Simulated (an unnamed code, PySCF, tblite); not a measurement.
Band gap of rock-salt NaF: levels of theory against measurement

Reference value: 11.7 eV (measured, temperature not stated, no zero-point or thermal correction, our sources range from 11.50 to 11.70; as tabulated in Koller et al. (2013), arXiv:1304.4470).

| level (code) | value (eV) | cell (Å³/atom) |
|---|---|---|
| GFN2-xTB (tblite) | 0.10 | 34.21 |
| LDA (unnamed code) | … | 12.43 |
| BLYP (unnamed code) | 6.39 (direct) | 12.43 |
| PBE (unnamed code) | 6.32 (direct) | 12.43 |
| PBEsol (unnamed code) | … | 12.43 |
| r²SCAN (unnamed code) | 7.14 (direct) | 12.43 |
| PBE0 (unnamed code) | 9.25 (direct) | 12.43 |
| r²SCAN0 (unnamed code) | 9.77 (direct) | 12.43 |
| Hartree–Fock (unnamed code) | … | 12.43 |
| G0W0@Hartree–Fock (PySCF) | 13.98 ± 0.09 | 12.43 |
| G0W0@HSE06 (unnamed code) | … | 12.43 |
| G0W0@PBE (unnamed code) | 11.05 (direct) | 12.43 |

### Question
Complete the blanks.

### Answer

- LDA (unnamed code), value (eV): 5.98 (direct)
- PBEsol (unnamed code), value (eV): 6.18 (direct)
- Hartree–Fock (unnamed code), value (eV): 18.38 (direct)
- G0W0@HSE06 (unnamed code), value (eV): 12.17 (direct)

Differences against the reference: GFN2-xTB -11.60 eV, LDA -5.72 eV, BLYP -5.31 eV, PBE -5.38 eV, PBEsol -5.52 eV, r²SCAN -4.56 eV, PBE0 -2.45 eV, r²SCAN0 -1.93 eV, Hartree–Fock +6.68 eV, G0W0@Hartree–Fock +2.28 eV, G0W0@HSE06 +0.47 eV, G0W0@PBE -0.65 eV.

Leaving aside GFN2-xTB (doubt noted below): Once the reference is moved by up to 0.82 eV (a margin picked here for doubts on the reference and the settings, and for temperature and zero-point motion) and values within 0.03 eV count as equal, the nearest can be G0W0@HSE06 (+0.47 eV) or G0W0@PBE (-0.65 eV). By the same margin the farthest can be Hartree–Fock (+6.68 eV) or LDA (-5.72 eV).

Semilocal Kohn–Sham gaps run low as a rule, and all computed gaps are for a static lattice, while measured ones hold electron–phonon shifts unless said otherwise.  A ± on a computed value is a rough bar: the spread of its extrapolation, a floor set from checks against published values, or a statistical error. GFN2-xTB: the gap is read on the k mesh or supercell of the run alone and can be too large. GFN2-xTB: the cell swelled to 34.21 Å³/atom, against 12.43 measured, so its gap is that of a false, far too open structure and not of NaF at its real density. GFN2-xTB: the method was fitted mainly to molecules. G0W0@HSE06: GW on a hybrid start was not checked against another program. G0W0@PBE: a quasiparticle level at a band edge is in doubt. Values are at the measured cell; GFN2-xTB at the level's own equilibrium cell. Cutoffs and k meshes differ between the levels. The unnamed code's density-functional and Hartree–Fock values are scalar-relativistic unless marked +SOC, with PAW data made under PBE.

Differences are worked out from the printed values.
